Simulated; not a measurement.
## Energy of cubic BN less that of hexagonal BN, by level of theory

No measured value is used here.

```
level (code)        value (meV/atom)
------------------  ----------------
LDA                       ?
PBE                      77
PBE-D4                  -14
r²SCAN-D4                29
```

Some entries are withheld; supply them.


- LDA, value (meV/atom): -61

Published values of wave-function and many-body methods: -13 meV/atom (published RPA value, static; Nikaido et al. (2022), arXiv:2111.12390).

Each level is taken at its own relaxed cell. The program's density-functional and Hartree–Fock values are scalar-relativistic unless marked +SOC, with PAW data made under PBE.
